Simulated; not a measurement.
# C3H7NO: one molecule under many settings, part 2 of 2

Gaussian basis; the settings change from run to run. The steps go on from the part before.

### Step 7. HSE06/6-31G*

This run has D3(BJ) with three-body dispersion.

File in.yaml:

```yaml
crystal:
  periodic: [false, false, false]
  atoms:
    - {symbol: C, position_ang: [-1.174371, 1.139753, 0.065065]}
    - {symbol: C, position_ang: [-0.278454, 0.182828, -0.198846]}
    - {symbol: N, position_ang: [0.193497, -0.136924, -1.451029]}
    - {symbol: C, position_ang: [0.319393, -0.646613, 0.904424]}
    - {symbol: O, position_ang: [1.691401, -0.925942, 0.717344]}
    - {symbol: H, position_ang: [-1.664035, 1.703673, -0.720230]}
    - {symbol: H, position_ang: [-1.436521, 1.370320, 1.088175]}
    - {symbol: H, position_ang: [0.666393, -1.019363, -1.543823]}
    - {symbol: H, position_ang: [-0.351876, 0.149665, -2.244677]}
    - {symbol: H, position_ang: [-0.171116, -1.625530, 0.924808]}
    - {symbol: H, position_ang: [0.126730, -0.158268, 1.865744]}
    - {symbol: H, position_ang: [2.156062, -0.088900, 0.627046]}
basis:
  gaussian: {orbitals: "6-31G*"}
hamiltonian: {xc: {name: HSE06}, dispersion: d3bjatm}
output: {forces: true}
```

Run with:

```bash
> dft run in.yaml --threads 4 --pin off --events-out ev --progress --plain --max-ram 10444MiB
```

What it wrote, cut to the lines that bear on the results:

```text
Functional definition: HSE06
  name "HSE06"
  cite "Heyd, Scuseria & Ernzerhof, J. Chem. Phys. 118, 8207 (2003) doi:10.1063/1.1564060"
  cite "Krukau, Vydrov, Izmaylov & Scuseria, J. Chem. Phys. 125, 224106 (2006) doi:10.1063/1.2404663"
  cite "Heyd & Scuseria, J. Chem. Phys. 120, 7274 (2004) doi:10.1063/1.1668634"
  cite "Ernzerhof & Perdew, J. Chem. Phys. 109, 3313 (1998) doi:10.1063/1.476928"
  cite "Perdew, Burke & Ernzerhof, Phys. Rev. Lett. 77, 3865 (1996) doi:10.1103/PhysRevLett.77.3865"
  parent pbe
[...]
  # The whole range is PBE's own exchange, as in plane waves. The composition of these papers is wPBEh.
[...]
921 factors; integrals over basis functions are off by at most 9.1e-4 eV
116 factors; integrals over basis functions are off by at most 2.4e-7 eV
[...]
Atom 2 at     0.193497    -0.136924    -1.451029 Å, force     0.192979     0.051180    -0.015286 eV/Å
Atom 3 at     0.319393    -0.646613     0.904424 Å, force     0.111390     0.046303    -0.006490 eV/Å
Atom 4 at     1.691401    -0.925942     0.717344 Å, force    -0.077969    -0.376600    -0.025558 eV/Å
Atom 5 at    -1.664035     1.703673    -0.720230 Å, force    -0.058854     0.069315    -0.056798 eV/Å
Atom 6 at    -1.436521     1.370320     1.088175 Å, force    -0.050725     0.050039     0.089673 eV/Å
Atom 7 at     0.666393    -1.019363    -1.543823 Å, force     0.051367    -0.136597    -0.028795 eV/Å
Atom 8 at    -0.351876     0.149665    -2.244677 Å, force    -0.094437     0.007074    -0.129757 eV/Å
Atom 9 at    -0.171116    -1.625530     0.924808 Å, force     0.003199    -0.091870     0.029298 eV/Å
Atom 10 at     0.126730    -0.158268     1.865744 Å, force    -0.037558     0.029833     0.121591 eV/Å
Atom 11 at     2.156062    -0.088900     0.627046 Å, force     0.050461     0.274888    -0.030342 eV/Å
Dipole moment:    -0.057504     0.013690    -0.201177 e Å
```

It took 0.75 s on 4 threads of Intel Xeon 6975P-C, shared host.

Largest force 0.385 eV/Å, dipole 1.01 D.

### Step 8. r2SCANh/6-31G*

This run has coordinates scaled by 1.25, D3(BJ) with three-body dispersion, high accuracy.

File in.yaml:

```yaml
crystal:
  periodic: [false, false, false]
  atoms:
    - {symbol: C, position_ang: [-1.467964, 1.424691, 0.081331]}
    - {symbol: C, position_ang: [-0.348067, 0.228535, -0.248558]}
    - {symbol: N, position_ang: [0.241871, -0.171155, -1.813786]}
    - {symbol: C, position_ang: [0.399241, -0.808266, 1.130530]}
    - {symbol: O, position_ang: [2.114251, -1.157427, 0.896680]}
    - {symbol: H, position_ang: [-2.080044, 2.129592, -0.900288]}
    - {symbol: H, position_ang: [-1.795651, 1.712900, 1.360218]}
    - {symbol: H, position_ang: [0.832991, -1.274204, -1.929779]}
    - {symbol: H, position_ang: [-0.439844, 0.187081, -2.805847]}
    - {symbol: H, position_ang: [-0.213895, -2.031912, 1.156009]}
    - {symbol: H, position_ang: [0.158412, -0.197834, 2.332180]}
    - {symbol: H, position_ang: [2.695078, -0.111125, 0.783807]}
basis:
  gaussian: {orbitals: "6-31G*"}
hamiltonian: {xc: {name: r2SCANh}, dispersion: d3bjatm}
accuracy: high
output: {forces: true}
```

Same command.

What it wrote, cut to the lines that bear on the results:

```text
Functional definition: r2SCANh
  name "r2SCANh"
  cite "Bursch, Neugebauer, Ehlert & Grimme, J. Chem. Phys. 156, 134105 (2022) doi:10.1063/5.0086040"
  cite "Furness, Kaplan, Ning, Perdew & Sun, J. Phys. Chem. Lett. 11, 8208 (2020) doi:10.1021/acs.jpclett.0c02405"
  cite "Furness, Kaplan, Ning, Perdew & Sun, J. Phys. Chem. Lett. 11, 9248 (2020) doi:10.1021/acs.jpclett.0c03077"
  parent r2scan
[...]
2092 factors; integrals over basis functions are off by at most 9.7e-9 eV
[...]
mean field -6744.76264223 eV, -247.8654553378 hartree, gradient 1.1e-8 eV, S^2 0.000000; 0 other end points of the search recorded, 0 dependent functions left out
[...]
reference -6744.76264281 eV, -247.8654553590 hartree; 20, 20 occupied and 69, 69 virtual orbitals, 2092 factors
Total energy: -6744.82633640 eV, -247.8677960553 hartree
[...]
Atom 2 at     0.241871    -0.171155    -1.813786 Å, force    -1.078320    -0.606909     0.609953 eV/Å
Atom 3 at     0.399241    -0.808266     1.130530 Å, force    -0.239295    -0.080124     0.087876 eV/Å
Atom 4 at     2.114251    -1.157427     0.896680 Å, force    -1.990452     4.965248     0.020400 eV/Å
Atom 5 at    -2.080044     2.129592    -0.900288 Å, force     2.258520    -2.599282     3.352820 eV/Å
Atom 6 at    -1.795651     1.712900     1.360218 Å, force     1.352070    -1.129328    -4.481911 eV/Å
Atom 7 at     0.832991    -1.274204    -1.929779 Å, force    -3.065139     4.413337     0.764070 eV/Å
Atom 8 at    -0.439844     0.187081    -2.805847 Å, force     2.412183    -1.896746     4.437819 eV/Å
Atom 9 at    -0.213895    -2.031912     1.156009 Å, force     2.364741     4.055533    -0.263119 eV/Å
Atom 10 at     0.158412    -0.197834     2.332180 Å, force     0.955836    -1.871245    -4.073762 eV/Å
Atom 11 at     2.695078    -0.111125     0.783807 Å, force    -3.196301    -4.413720     0.542834 eV/Å
Dipole moment:    -0.220515     0.072517    -0.119308 e Å
```

It took 2.4 s on 4 threads of Intel Xeon 6975P-C, shared host.

Largest force 5.476 eV/Å, dipole 1.25 D.

### Step 9. r2SCAN0/6-31++G**

Options: charge -1, multiplicity 2, D4 dispersion.

File in.yaml:

```yaml
crystal:
  periodic: [false, false, false]
  atoms:
    - {symbol: C, position_ang: [-1.174371, 1.139753, 0.065065]}
    - {symbol: C, position_ang: [-0.278454, 0.182828, -0.198846]}
    - {symbol: N, position_ang: [0.193497, -0.136924, -1.451029]}
    - {symbol: C, position_ang: [0.319393, -0.646613, 0.904424]}
    - {symbol: O, position_ang: [1.691401, -0.925942, 0.717344]}
    - {symbol: H, position_ang: [-1.664035, 1.703673, -0.720230]}
    - {symbol: H, position_ang: [-1.436521, 1.370320, 1.088175]}
    - {symbol: H, position_ang: [0.666393, -1.019363, -1.543823]}
    - {symbol: H, position_ang: [-0.351876, 0.149665, -2.244677]}
    - {symbol: H, position_ang: [-0.171116, -1.625530, 0.924808]}
    - {symbol: H, position_ang: [0.126730, -0.158268, 1.865744]}
    - {symbol: H, position_ang: [2.156062, -0.088900, 0.627046]}
basis:
  gaussian: {orbitals: "6-31++G**"}
total_charge: -1
magnetization: {spin_polarized: true, initial_magnetization: 1}
hamiltonian: {xc: {name: r2SCAN0}, dispersion: d4}
output: {forces: true}
```

Launched as before.

What it wrote, cut to the lines that bear on the results:

```text
Functional definition: r2SCAN0
  name "r2SCAN0"
  cite "Bursch, Neugebauer, Ehlert & Grimme, J. Chem. Phys. 156, 134105 (2022) doi:10.1063/5.0086040"
  cite "Furness, Kaplan, Ning, Perdew & Sun, J. Phys. Chem. Lett. 11, 8208 (2020) doi:10.1021/acs.jpclett.0c02405"
  cite "Furness, Kaplan, Ning, Perdew & Sun, J. Phys. Chem. Lett. 11, 9248 (2020) doi:10.1021/acs.jpclett.0c03077"
  parent r2scan
[...]
1247 factors; integrals over basis functions are off by at most 1.2e-3 eV
[...]
mean field -6756.61275883 eV, -248.3009390903 hartree, gradient 3.3e-5 eV, S^2 0.750209; 9 other end points of the search recorded, 0 dependent functions left out
[...]
reference -6756.61278373 eV, -248.3009400055 hartree; 21, 20 occupied and 116, 117 virtual orbitals, 1247 factors
Total energy: -6756.68510631 eV, -248.3035978114 hartree
[...]
Atom 2 at     0.193497    -0.136924    -1.451029 Å, force     0.022025     0.077911     0.318045 eV/Å
Atom 3 at     0.319393    -0.646613     0.904424 Å, force    -0.131110    -0.002716     0.039817 eV/Å
Atom 4 at     1.691401    -0.925942     0.717344 Å, force     0.022029    -0.042604     0.082313 eV/Å
Atom 5 at    -1.664035     1.703673    -0.720230 Å, force     0.054095    -0.053333     0.035725 eV/Å
Atom 6 at    -1.436521     1.370320     1.088175 Å, force     0.003321    -0.003028     0.015568 eV/Å
Atom 7 at     0.666393    -1.019363    -1.543823 Å, force     0.000645    -0.086881    -0.090097 eV/Å
Atom 8 at    -0.351876     0.149665    -2.244677 Å, force    -0.089534    -0.014745    -0.182143 eV/Å
Atom 9 at    -0.171116    -1.625530     0.924808 Å, force     0.024408     0.024840    -0.035935 eV/Å
Atom 10 at     0.126730    -0.158268     1.865744 Å, force     0.047187    -0.011244    -0.006865 eV/Å
Atom 11 at     2.156062    -0.088900     0.627046 Å, force    -0.000447     0.027522    -0.025966 eV/Å
Dipole moment:     0.050147     0.210472     0.684895 e Å
```

Wall time 6.5 s (4 threads of Intel Xeon 6975P-C, shared host); peak memory 0.6 GiB.

Largest force 0.583 eV/Å, ⟨S²⟩ 0.750.

### Step 10. B97/6-31++G**

Set apart from the defaults: charge -1, multiplicity 2, restricted open-shell orbitals, atoms shaken by 0.15 Å, finite nuclei.

File in.yaml:

```yaml
crystal:
  periodic: [false, false, false]
  atoms:
    - {symbol: C, position_ang: [-1.034815, 1.420993, -0.037787]}
    - {symbol: C, position_ang: [-0.278685, 0.288099, -0.360758]}
    - {symbol: N, position_ang: [0.191777, -0.276104, -1.418081]}
    - {symbol: C, position_ang: [0.506571, -0.576773, 1.074122]}
    - {symbol: O, position_ang: [1.711885, -0.969022, 0.888721]}
    - {symbol: H, position_ang: [-1.789614, 1.792117, -0.764903]}
    - {symbol: H, position_ang: [-1.258779, 1.571775, 1.066221]}
    - {symbol: H, position_ang: [0.720308, -1.168905, -1.568704]}
    - {symbol: H, position_ang: [-0.313588, -0.013056, -2.136097]}
    - {symbol: H, position_ang: [-0.222883, -1.732845, 0.881149]}
    - {symbol: H, position_ang: [-0.062291, 0.017914, 1.886038]}
    - {symbol: H, position_ang: [2.510581, 0.017363, 0.844351]}
basis:
  gaussian: {orbitals: "6-31++G**", nuclear_model: gaussian}
total_charge: -1
magnetization: {spin_polarized: false, initial_magnetization: 1}
hamiltonian: {xc: {name: B97}}
```

Launched as before.

What it wrote, cut to the lines that bear on the results:

```text
Functional definition: B97
  name "B97"
  cite "Becke, J. Chem. Phys. 107, 8554 (1997) doi:10.1063/1.475007"
[...]
      + integral(e_c_pw_opposite_spin*poly(b97_u_opposite, cos0, cos1, cos2))
1370 factors; their error is unknown
[...]
mean field -6755.03858016 eV, -248.2430890913 hartree, gradient 8.4e-6 eV, S^2 0.750000; 9 other end points of the search recorded, 0 dependent functions left out
reference -6755.03863504 eV, -248.2430911083 hartree; 21, 20 occupied and 116, 117 virtual orbitals, 1370 factors
Total energy: -6755.03863504 eV, -248.2430911083 hartree
```

Wall time 7 s (4 threads of Intel Xeon 6975P-C, shared host); peak memory 0.61 GiB.

### Step 11. The runs in one table

```
              level  charge  multiplicity  geometry  functions  energy (eV)    time
B3LYP5/x2c-TZVPPall       0             3   relaxed        253    -6760.018    14 s
  wB97X-V/def2-SVPD       0             1   relaxed        159    -6754.995   2.2 s
 PBEsol/aug-cc-pVTZ       0             1    scaled        391    -6718.720   2.6 s
 LC-wPBE/cc-pVTZ-DK       0             1   relaxed        248    -6763.292     2 s
      r2SCAN/6-31G*       0             1   relaxed         89    -6757.065  0.75 s
       HSE06/6-31G*       0             1   relaxed         89    -6753.080  0.75 s
     r2SCANh/6-31G*       0             1    scaled         89    -6744.826   2.4 s
  r2SCAN0/6-31++G**      -1             2   relaxed        137    -6756.685   6.5 s
      B97/6-31++G**      -1             2    shaken        137    -6755.039     7 s
```

### Step 12. What came out

The summary covers parts 1 to 2.

| quantity | value |
| --- | --- |
| runs | 9 |
| quickest | r2SCAN/6-31G*, 0.75 s |
| slowest | B3LYP5/x2c-TZVPPall, 14 s |
| spread of total energies, same state and geometry | 10.2 eV |
| dipole, same state and geometry | 1.01 to 1.05 D |

What this shows: B3LYP5/x2c-TZVPPall took 18 times as long as r2SCAN/6-31G*. The jobs differ in tasks and options as well as level. The totals spread over 10 eV; they can't be compared across methods or bases. At the PBE0-D4/def2-TZVP geometry and in the same state, the sound runs without point charges leave forces up to 0.66 eV/Å (r2SCAN/6-31G*), against 5.5 eV/Å where the atoms were moved.
